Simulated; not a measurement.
**CHOSi (quartet): PBE, BLYP, r2SCAN, B97M-V, PBE0, B3LYP over vertical spin and charge gaps, def2-QZVPP**

Aim: run CHOSi (quartet) with these functionals over vertical spin and charge gaps, and hold them against the top wave-function level at the same points.

The runs use an electronic-structure code, Gaussian basis; def2-QZVPP, all electrons in the functionals.

To be run: PBE, BLYP, r2SCAN, B97M-V, PBE0, B3LYP, at charge 0, quartet; charge 0, doublet; charge 0, sextet; charge 1, triplet; charge 1, quintet.

## Step 1: The geometry

The geometry is a PBE0/def2-TZVP stationary point (not a proven minimum).

4 atoms, charge 0, spin multiplicity 4.

Atoms are counted from 1 here; the program's logs count them from 0.

Bond lengths: C1–O2 1.268 Å, O2–Si3 1.699 Å, Si3–H4 1.496 Å. Angles: C1–O2–Si3 139.4°, O2–Si3–H4 117.6°.

No dispersion term is added; B97M-V holds VV10 nonlocal correlation. B3LYP takes the VWN-RPA correlation.

The geometry shown and the zero of energy belong to the point charge 0, quartet. The yardstick, UCCSD(T), and other wave-function levels (R restricted, U unrestricted, valence and pair active spaces) come from earlier runs.

## Step 2: PBE, charge 0, quartet

The input, in.yaml:

```yaml
crystal:
  periodic: [false, false, false]
  atoms:
    - {symbol: C, position_ang: [0.000000, 0.333035, 1.722367]}
    - {symbol: O, position_ang: [0.000000, -0.312160, 0.630489]}
    - {symbol: Si, position_ang: [0.000000, -0.015246, -1.042169]}
    - {symbol: H, position_ang: [0.000000, 1.411369, -1.492570]}
basis:
  gaussian: {orbitals: "def2-QZVPP.json"}
magnetization: {spin_polarized: true, initial_magnetization: 3}
hamiltonian: {xc: {name: PBE}}
output: {orbitals: {seedname: orbitals}}
```

Command:

```
$ dft run in.yaml --threads 1 --pin off --events-out ev --progress --plain --max-ram 2393MiB
```

Standard output, cut to the lines that bear on the results:

```text
Functional definition: PBE
  name "PBE"
  cite "Perdew, Burke & Ernzerhof, Phys. Rev. Lett. 77, 3865 (1996) doi:10.1103/PhysRevLett.77.3865"
  parent pbe
[...]
764 factors; their error is unknown
[...]
mean field -10966.15449452 eV, -402.9987445472 hartree, gradient 5.2e-5 eV, S^2 3.757118; 4 other end points of the search recorded, 0 dependent functions left out
reference -10966.15453960 eV, -402.9987462037 hartree; 16, 13 occupied and 198, 201 virtual orbitals, 764 factors
Total energy: -10966.15453960 eV, -402.9987462037 hartree
```

It took 15 s on 1 thread of Arm Neoverse V2, shared host; peak memory 0.39 GiB.

From the report: ⟨S²⟩ of the determinant 3.757 (pure quartet: 3.75).

## Step 3: PBE, charge 0, doublet

in.yaml: that of step 2 with these lines changed.

```diff
@@ -9,3 +9,3 @@
   gaussian: {orbitals: "def2-QZVPP.json"}
-magnetization: {spin_polarized: true, initial_magnetization: 3}
+magnetization: {spin_polarized: true, initial_magnetization: 1}
 hamiltonian: {xc: {name: PBE}}
```

Same command.

Standard output, cut to the lines that bear on the results:

```text
Functional definition: PBE
  name "PBE"
  cite "Perdew, Burke & Ernzerhof, Phys. Rev. Lett. 77, 3865 (1996) doi:10.1103/PhysRevLett.77.3865"
  parent pbe
[...]
764 factors; their error is unknown
[...]
mean field -10967.49981441 eV, -403.0481841414 hartree, gradient 9.2e-6 eV, S^2 0.758820; 8 other end points of the search recorded, 0 dependent functions left out
reference -10967.49985558 eV, -403.0481856543 hartree; 15, 14 occupied and 199, 200 virtual orbitals, 764 factors
Total energy: -10967.49985558 eV, -403.0481856543 hartree
```

It took 33 s on 1 thread of Arm Neoverse V2, shared host; peak memory 0.52 GiB.

From the report: ⟨S²⟩ of the determinant 0.759 (pure doublet: 0.75).

From charge 0, quartet: -31.0 kcal/mol.

## Step 4: PBE, charge 0, sextet

in.yaml: that of step 3 with these lines changed.

```diff
@@ -9,3 +9,3 @@
   gaussian: {orbitals: "def2-QZVPP.json"}
-magnetization: {spin_polarized: true, initial_magnetization: 1}
+magnetization: {spin_polarized: true, initial_magnetization: 5}
 hamiltonian: {xc: {name: PBE}}
```

The command is unchanged.

Standard output, cut to the lines that bear on the results:

```text
Functional definition: PBE
  name "PBE"
  cite "Perdew, Burke & Ernzerhof, Phys. Rev. Lett. 77, 3865 (1996) doi:10.1103/PhysRevLett.77.3865"
  parent pbe
[...]
764 factors; their error is unknown
[...]
mean field -10962.21013496 eV, -402.8537920070 hartree, gradient 1.5e-5 eV, S^2 8.755620; 0 other end points of the search recorded, 0 dependent functions left out
reference -10962.21018083 eV, -402.8537936925 hartree; 17, 12 occupied and 197, 202 virtual orbitals, 764 factors
Total energy: -10962.21018083 eV, -402.8537936925 hartree
```

Run time: 6 s. Hardware: 1 thread of Arm Neoverse V2, shared host.

From the report: ⟨S²⟩ of the determinant 8.756 (pure sextet: 8.75).

From charge 0, quartet: +91.0 kcal/mol.

## Step 5: PBE, charge 1, triplet

in.yaml: that of step 4 with these lines changed.

```diff
@@ -9,3 +9,4 @@
   gaussian: {orbitals: "def2-QZVPP.json"}
-magnetization: {spin_polarized: true, initial_magnetization: 5}
+total_charge: 1
+magnetization: {spin_polarized: true, initial_magnetization: 2}
 hamiltonian: {xc: {name: PBE}}
```

The command is unchanged.

Standard output, cut to the lines that bear on the results:

```text
Functional definition: PBE
  name "PBE"
  cite "Perdew, Burke & Ernzerhof, Phys. Rev. Lett. 77, 3865 (1996) doi:10.1103/PhysRevLett.77.3865"
  parent pbe
[...]
764 factors; their error is unknown
[...]
mean field -10959.07560437 eV, -402.7386001324 hartree, gradient 2.5e-5 eV, S^2 2.006308; 6 other end points of the search recorded, 0 dependent functions left out
reference -10959.07565139 eV, -402.7386018602 hartree; 15, 13 occupied and 199, 201 virtual orbitals, 764 factors
Total energy: -10959.07565139 eV, -402.7386018602 hartree
```

It took 18 s on 1 thread of Arm Neoverse V2, shared host; peak memory 0.4 GiB.

From the report: ⟨S²⟩ of the determinant 2.006 (pure triplet: 2.00).

From charge 0, quartet: +163.2 kcal/mol.

## Step 6: PBE, charge 1, quintet

in.yaml: that of step 5 with these lines changed.

```diff
@@ -10,3 +10,3 @@
 total_charge: 1
-magnetization: {spin_polarized: true, initial_magnetization: 2}
+magnetization: {spin_polarized: true, initial_magnetization: 4}
 hamiltonian: {xc: {name: PBE}}
```

Launched as before.

Standard output, cut to the lines that bear on the results:

```text
Functional definition: PBE
  name "PBE"
  cite "Perdew, Burke & Ernzerhof, Phys. Rev. Lett. 77, 3865 (1996) doi:10.1103/PhysRevLett.77.3865"
  parent pbe
[...]
764 factors; their error is unknown
[...]
mean field -10955.51790643 eV, -402.6078571445 hartree, gradient 4.3e-5 eV, S^2 6.017755; 3 other end points of the search recorded, 0 dependent functions left out
reference -10955.51795691 eV, -402.6078589995 hartree; 16, 12 occupied and 198, 202 virtual orbitals, 764 factors
Total energy: -10955.51795691 eV, -402.6078589995 hartree
```

Wall time 12 s (1 thread of Arm Neoverse V2, shared host); peak memory 0.39 GiB.

From the report: ⟨S²⟩ of the determinant 6.018 (pure quintet: 6.00).

From charge 0, quartet: +245.3 kcal/mol.

## Step 7: BLYP, charge 0, quartet

in.yaml: that of step 6 with these lines changed.

```diff
@@ -9,5 +9,3 @@
   gaussian: {orbitals: "def2-QZVPP.json"}
-total_charge: 1
-magnetization: {spin_polarized: true, initial_magnetization: 4}
-hamiltonian: {xc: {name: PBE}}
-output: {orbitals: {seedname: orbitals}}
+magnetization: {spin_polarized: true, initial_magnetization: 3}
+hamiltonian: {xc: {name: BLYP}}
```

Same command.

Standard output, cut to the lines that bear on the results:

```text
Functional definition: BLYP
  name "BLYP"
  cite "Becke, Phys. Rev. A 38, 3098 (1988) doi:10.1103/PhysRevA.38.3098"
  cite "Lee, Yang & Parr, Phys. Rev. B 37, 785 (1988) doi:10.1103/PhysRevB.37.785"
[...]
764 factors; their error is unknown
[...]
mean field -10973.27344235 eV, -403.2603610543 hartree, gradient 4.0e-5 eV, S^2 3.756103; 5 other end points of the search recorded, 0 dependent functions left out
reference -10973.27374427 eV, -403.2603721500 hartree; 16, 13 occupied and 198, 201 virtual orbitals, 764 factors
Total energy: -10973.27374427 eV, -403.2603721500 hartree
```

Run time: 17 s. Hardware: 1 thread of Arm Neoverse V2, shared host; peak memory 0.4 GiB.

From the report: ⟨S²⟩ of the determinant 3.756 (pure quartet: 3.75).

## Step 8: BLYP, charge 0, doublet

in.yaml: that of step 7 with these lines changed.

```diff
@@ -9,3 +9,3 @@
   gaussian: {orbitals: "def2-QZVPP.json"}
-magnetization: {spin_polarized: true, initial_magnetization: 3}
+magnetization: {spin_polarized: true, initial_magnetization: 1}
 hamiltonian: {xc: {name: BLYP}}
```

Launched as before.

Standard output, cut to the lines that bear on the results:

```text
Functional definition: BLYP
  name "BLYP"
  cite "Becke, Phys. Rev. A 38, 3098 (1988) doi:10.1103/PhysRevA.38.3098"
  cite "Lee, Yang & Parr, Phys. Rev. B 37, 785 (1988) doi:10.1103/PhysRevB.37.785"
[...]
764 factors; their error is unknown
[...]
mean field -10974.81023441 eV, -403.3168371210 hartree, gradient 4.5e-6 eV, S^2 0.756511; 8 other end points of the search recorded, 0 dependent functions left out
reference -10974.81053502 eV, -403.3168481681 hartree; 15, 14 occupied and 199, 200 virtual orbitals, 764 factors
Total energy: -10974.81053502 eV, -403.3168481681 hartree
```

Run time: 32 s. Hardware: 1 thread of Arm Neoverse V2, shared host; peak memory 0.52 GiB.

From the report: ⟨S²⟩ of the determinant 0.757 (pure doublet: 0.75).

From charge 0, quartet: -35.4 kcal/mol.

## Step 9: BLYP, charge 0, sextet

in.yaml: that of step 8 with these lines changed.

```diff
@@ -9,3 +9,3 @@
   gaussian: {orbitals: "def2-QZVPP.json"}
-magnetization: {spin_polarized: true, initial_magnetization: 1}
+magnetization: {spin_polarized: true, initial_magnetization: 5}
 hamiltonian: {xc: {name: BLYP}}
```

Launched as before.

Standard output, cut to the lines that bear on the results:

```text
Functional definition: BLYP
  name "BLYP"
  cite "Becke, Phys. Rev. A 38, 3098 (1988) doi:10.1103/PhysRevA.38.3098"
  cite "Lee, Yang & Parr, Phys. Rev. B 37, 785 (1988) doi:10.1103/PhysRevB.37.785"
[...]
764 factors; their error is unknown
[...]
mean field -10969.00667726 eV, -403.1035603296 hartree, gradient 1.9e-5 eV, S^2 8.755467; 0 other end points of the search recorded, 0 dependent functions left out
reference -10969.00697677 eV, -403.1035713363 hartree; 17, 12 occupied and 197, 202 virtual orbitals, 764 factors
Total energy: -10969.00697677 eV, -403.1035713363 hartree
```

It took 5.5 s on 1 thread of Arm Neoverse V2, shared host.

From the report: ⟨S²⟩ of the determinant 8.755 (pure sextet: 8.75).

From charge 0, quartet: +98.4 kcal/mol.

## Step 10: BLYP, charge 1, triplet

in.yaml: that of step 9 with these lines changed.

```diff
@@ -9,3 +9,4 @@
   gaussian: {orbitals: "def2-QZVPP.json"}
-magnetization: {spin_polarized: true, initial_magnetization: 5}
+total_charge: 1
+magnetization: {spin_polarized: true, initial_magnetization: 2}
 hamiltonian: {xc: {name: BLYP}}
```

Launched as before.

Standard output, cut to the lines that bear on the results:

```text
Functional definition: BLYP
  name "BLYP"
  cite "Becke, Phys. Rev. A 38, 3098 (1988) doi:10.1103/PhysRevA.38.3098"
  cite "Lee, Yang & Parr, Phys. Rev. B 37, 785 (1988) doi:10.1103/PhysRevB.37.785"
[...]
764 factors; their error is unknown
[...]
mean field -10966.36911877 eV, -403.0066318430 hartree, gradient 6.4e-5 eV, S^2 2.005801; 4 other end points of the search recorded, 0 dependent functions left out
reference -10966.36943048 eV, -403.0066432981 hartree; 15, 13 occupied and 199, 201 virtual orbitals, 764 factors
Total energy: -10966.36943048 eV, -403.0066432981 hartree
```

Run time: 16 s. Hardware: 1 thread of Arm Neoverse V2, shared host; peak memory 0.39 GiB.

From the report: ⟨S²⟩ of the determinant 2.006 (pure triplet: 2.00).

From charge 0, quartet: +159.2 kcal/mol.

## Step 11: BLYP, charge 1, quintet

in.yaml: that of step 10 with these lines changed.

```diff
@@ -10,3 +10,3 @@
 total_charge: 1
-magnetization: {spin_polarized: true, initial_magnetization: 2}
+magnetization: {spin_polarized: true, initial_magnetization: 4}
 hamiltonian: {xc: {name: BLYP}}
```

The command is unchanged.

Standard output, cut to the lines that bear on the results:

```text
Functional definition: BLYP
  name "BLYP"
  cite "Becke, Phys. Rev. A 38, 3098 (1988) doi:10.1103/PhysRevA.38.3098"
  cite "Lee, Yang & Parr, Phys. Rev. B 37, 785 (1988) doi:10.1103/PhysRevB.37.785"
[...]
764 factors; their error is unknown
[...]
mean field -10962.55408437 eV, -402.8664319145 hartree, gradient 1.0e-5 eV, S^2 6.012962; 4 other end points of the search recorded, 0 dependent functions left out
reference -10962.55439688 eV, -402.8664433990 hartree; 16, 12 occupied and 198, 202 virtual orbitals, 764 factors
Total energy: -10962.55439688 eV, -402.8664433990 hartree
```

Wall time 17 s (1 thread of Arm Neoverse V2, shared host); peak memory 0.4 GiB.

From the report: ⟨S²⟩ of the determinant 6.013 (pure quintet: 6.00).

From charge 0, quartet: +247.2 kcal/mol.

## Step 12: r2SCAN, charge 0, quartet

in.yaml: that of step 11 with these lines changed.

```diff
@@ -9,4 +9,3 @@
   gaussian: {orbitals: "def2-QZVPP.json"}
-total_charge: 1
-magnetization: {spin_polarized: true, initial_magnetization: 4}
-hamiltonian: {xc: {name: BLYP}}
+magnetization: {spin_polarized: true, initial_magnetization: 3}
+hamiltonian: {xc: {name: r2SCAN}}
```

The command is unchanged.

Standard output, cut to the lines that bear on the results:

```text
Functional definition: r2SCAN
  name "r2SCAN"
  cite "Furness, Kaplan, Ning, Perdew & Sun, J. Phys. Chem. Lett. 11, 8208 (2020) doi:10.1021/acs.jpclett.0c02405"
  cite "Furness, Kaplan, Ning, Perdew & Sun, J. Phys. Chem. Lett. 11, 9248 (2020) doi:10.1021/acs.jpclett.0c03077"
  parent r2scan
[...]
764 factors; their error is unknown
[...]
mean field -10971.36743675 eV, -403.1903166408 hartree, gradient 1.3e-5 eV, S^2 3.762536; 4 other end points of the search recorded, 0 dependent functions left out
reference -10971.36745436 eV, -403.1903172878 hartree; 16, 13 occupied and 198, 201 virtual orbitals, 764 factors
Total energy: -10971.36745436 eV, -403.1903172878 hartree
```

Wall time 30 s (1 thread of Arm Neoverse V2, shared host); peak memory 0.44 GiB.

From the report: ⟨S²⟩ of the determinant 3.763 (pure quartet: 3.75).

## Step 13: r2SCAN, charge 0, doublet

in.yaml: that of step 12 with these lines changed.

```diff
@@ -9,3 +9,3 @@
   gaussian: {orbitals: "def2-QZVPP.json"}
-magnetization: {spin_polarized: true, initial_magnetization: 3}
+magnetization: {spin_polarized: true, initial_magnetization: 1}
 hamiltonian: {xc: {name: r2SCAN}}
```

The command is unchanged.

Standard output, cut to the lines that bear on the results:

```text
Functional definition: r2SCAN
  name "r2SCAN"
  cite "Furness, Kaplan, Ning, Perdew & Sun, J. Phys. Chem. Lett. 11, 8208 (2020) doi:10.1021/acs.jpclett.0c02405"
  cite "Furness, Kaplan, Ning, Perdew & Sun, J. Phys. Chem. Lett. 11, 9248 (2020) doi:10.1021/acs.jpclett.0c03077"
  parent r2scan
[...]
764 factors; their error is unknown
[...]
mean field -10972.43785172 eV, -403.2296536652 hartree, gradient 8.8e-6 eV, S^2 0.769935; 9 other end points of the search recorded, 0 dependent functions left out
reference -10972.43786866 eV, -403.2296542877 hartree; 15, 14 occupied and 199, 200 virtual orbitals, 764 factors
Total energy: -10972.43786866 eV, -403.2296542877 hartree
```

Wall time 66 s (1 thread of Arm Neoverse V2, shared host); peak memory 0.58 GiB.

From the report: ⟨S²⟩ of the determinant 0.770 (pure doublet: 0.75).

From charge 0, quartet: -24.7 kcal/mol.

## Step 14: r2SCAN, charge 0, sextet

in.yaml: that of step 13 with these lines changed.

```diff
@@ -9,3 +9,3 @@
   gaussian: {orbitals: "def2-QZVPP.json"}
-magnetization: {spin_polarized: true, initial_magnetization: 1}
+magnetization: {spin_polarized: true, initial_magnetization: 5}
 hamiltonian: {xc: {name: r2SCAN}}
```

Launched as before.

Standard output, cut to the lines that bear on the results:

```text
Functional definition: r2SCAN
  name "r2SCAN"
  cite "Furness, Kaplan, Ning, Perdew & Sun, J. Phys. Chem. Lett. 11, 8208 (2020) doi:10.1021/acs.jpclett.0c02405"
  cite "Furness, Kaplan, Ning, Perdew & Sun, J. Phys. Chem. Lett. 11, 9248 (2020) doi:10.1021/acs.jpclett.0c03077"
  parent r2scan
[...]
764 factors; their error is unknown
[...]
mean field -10967.84781934 eV, -403.0609730865 hartree, gradient 1.7e-5 eV, S^2 8.760734; 0 other end points of the search recorded, 0 dependent functions left out
reference -10967.84783708 eV, -403.0609737386 hartree; 17, 12 occupied and 197, 202 virtual orbitals, 764 factors
Total energy: -10967.84783708 eV, -403.0609737386 hartree
```

It took 12 s on 1 thread of Arm Neoverse V2, shared host; peak memory 0.28 GiB.

From the report: ⟨S²⟩ of the determinant 8.761 (pure sextet: 8.75).

From charge 0, quartet: +81.2 kcal/mol.

## Step 15: r2SCAN, charge 1, triplet

in.yaml: that of step 14 with these lines changed.

```diff
@@ -9,3 +9,4 @@
   gaussian: {orbitals: "def2-QZVPP.json"}
-magnetization: {spin_polarized: true, initial_magnetization: 5}
+total_charge: 1
+magnetization: {spin_polarized: true, initial_magnetization: 2}
 hamiltonian: {xc: {name: r2SCAN}}
```

Same command.

Standard output, cut to the lines that bear on the results:

```text
Functional definition: r2SCAN
  name "r2SCAN"
  cite "Furness, Kaplan, Ning, Perdew & Sun, J. Phys. Chem. Lett. 11, 8208 (2020) doi:10.1021/acs.jpclett.0c02405"
  cite "Furness, Kaplan, Ning, Perdew & Sun, J. Phys. Chem. Lett. 11, 9248 (2020) doi:10.1021/acs.jpclett.0c03077"
  parent r2scan
[...]
764 factors; their error is unknown
[...]
mean field -10964.14158376 eV, -402.9247714412 hartree, gradient 3.2e-5 eV, S^2 2.014465; 4 other end points of the search recorded, 0 dependent functions left out
reference -10964.14160006 eV, -402.9247720402 hartree; 15, 13 occupied and 199, 201 virtual orbitals, 764 factors
Total energy: -10964.14160006 eV, -402.9247720402 hartree
```

Wall time 31 s (1 thread of Arm Neoverse V2, shared host); peak memory 0.44 GiB.

From the report: ⟨S²⟩ of the determinant 2.014 (pure triplet: 2.00).

From charge 0, quartet: +166.6 kcal/mol.

## Step 16: r2SCAN, charge 1, quintet

in.yaml: that of step 15 with these lines changed.

```diff
@@ -10,3 +10,3 @@
 total_charge: 1
-magnetization: {spin_polarized: true, initial_magnetization: 2}
+magnetization: {spin_polarized: true, initial_magnetization: 4}
 hamiltonian: {xc: {name: r2SCAN}}
```

Same command.

Standard output, cut to the lines that bear on the results:

```text
Functional definition: r2SCAN
  name "r2SCAN"
  cite "Furness, Kaplan, Ning, Perdew & Sun, J. Phys. Chem. Lett. 11, 8208 (2020) doi:10.1021/acs.jpclett.0c02405"
  cite "Furness, Kaplan, Ning, Perdew & Sun, J. Phys. Chem. Lett. 11, 9248 (2020) doi:10.1021/acs.jpclett.0c03077"
  parent r2scan
[...]
764 factors; their error is unknown
[...]
mean field -10960.96387281 eV, -402.8079927176 hartree, gradient 5.0e-5 eV, S^2 6.033871; 3 other end points of the search recorded, 0 dependent functions left out
reference -10960.96389089 eV, -402.8079933822 hartree; 16, 12 occupied and 198, 202 virtual orbitals, 764 factors
Total energy: -10960.96389089 eV, -402.8079933822 hartree
```

It took 30 s on 1 thread of Arm Neoverse V2, shared host; peak memory 0.45 GiB.

From the report: ⟨S²⟩ of the determinant 6.034 (pure quintet: 6.00).

From charge 0, quartet: +239.9 kcal/mol.

## Step 17: B97M-V, charge 0, quartet

in.yaml: that of step 16 with these lines changed.

```diff
@@ -9,4 +9,3 @@
   gaussian: {orbitals: "def2-QZVPP.json"}
-total_charge: 1
-magnetization: {spin_polarized: true, initial_magnetization: 4}
-hamiltonian: {xc: {name: r2SCAN}}
+magnetization: {spin_polarized: true, initial_magnetization: 3}
+hamiltonian: {xc: {name: B97M-V}}
```

Same command.

Standard output, cut to the lines that bear on the results:

```text
Functional definition: B97M-V
  name "B97M-V"
  cite "Mardirossian & Head-Gordon, J. Chem. Phys. 142, 074111 (2015) doi:10.1063/1.4907719"
  cite "Becke, J. Chem. Phys. 107, 8554 (1997) doi:10.1063/1.475007"
  cite "Vydrov & Van Voorhis, J. Chem. Phys. 133, 244103 (2010) doi:10.1063/1.3521275"
  # Of w^i u^j: cxij and so on, Table III.
[...]
  gx(w, u) = cx00 + cx01*u + cx02*u^2 + (cx10 + cx11*u)*w
[...]
  gos(w, u) = cos00 + cos01*u + cos03*u^3 + cos10*w + cos32*w^3*u^2
[...]
      + integral(e_c_pw_mod_opposite_spin*gos(b97_w_opposite, b97_u_opposite)) + vv10(b, c)
764 factors; their error is unknown
[...]
mean field -10970.82042248 eV, -403.1702142371 hartree, gradient 2.1e-5 eV, S^2 3.759888; 4 other end points of the search recorded, 0 dependent functions left out
reference -10970.82048677 eV, -403.1702165994 hartree; 16, 13 occupied and 198, 201 virtual orbitals, 764 factors
Total energy: -10970.82048677 eV, -403.1702165994 hartree
```

Wall time 47 s (1 thread of Arm Neoverse V2, shared host); peak memory 0.51 GiB.

From the report: ⟨S²⟩ of the determinant 3.760 (pure quartet: 3.75).

## Step 18: B97M-V, charge 0, doublet

in.yaml: that of step 17 with these lines changed.

```diff
@@ -9,3 +9,3 @@
   gaussian: {orbitals: "def2-QZVPP.json"}
-magnetization: {spin_polarized: true, initial_magnetization: 3}
+magnetization: {spin_polarized: true, initial_magnetization: 1}
 hamiltonian: {xc: {name: B97M-V}}
```

Launched as before.

Standard output, cut to the lines that bear on the results:

```text
Functional definition: B97M-V
  name "B97M-V"
  cite "Mardirossian & Head-Gordon, J. Chem. Phys. 142, 074111 (2015) doi:10.1063/1.4907719"
  cite "Becke, J. Chem. Phys. 107, 8554 (1997) doi:10.1063/1.475007"
  cite "Vydrov & Van Voorhis, J. Chem. Phys. 133, 244103 (2010) doi:10.1063/1.3521275"
  # Of w^i u^j: cxij and so on, Table III.
[...]
  gx(w, u) = cx00 + cx01*u + cx02*u^2 + (cx10 + cx11*u)*w
[...]
  gos(w, u) = cos00 + cos01*u + cos03*u^3 + cos10*w + cos32*w^3*u^2
[...]
      + integral(e_c_pw_mod_opposite_spin*gos(b97_w_opposite, b97_u_opposite)) + vv10(b, c)
764 factors; their error is unknown
[...]
mean field -10972.31219009 eV, -403.2250356855 hartree, gradient 1.5e-5 eV, S^2 0.761306; 7 other end points of the search recorded, 0 dependent functions left out
reference -10972.31224967 eV, -403.2250378751 hartree; 15, 14 occupied and 199, 200 virtual orbitals, 764 factors
Total energy: -10972.31224967 eV, -403.2250378751 hartree
```

Wall time 77 s (1 thread of Arm Neoverse V2, shared host); peak memory 0.58 GiB.

From the report: ⟨S²⟩ of the determinant 0.761 (pure doublet: 0.75).

From charge 0, quartet: -34.4 kcal/mol.

(Part 1 of 2 ends here.)
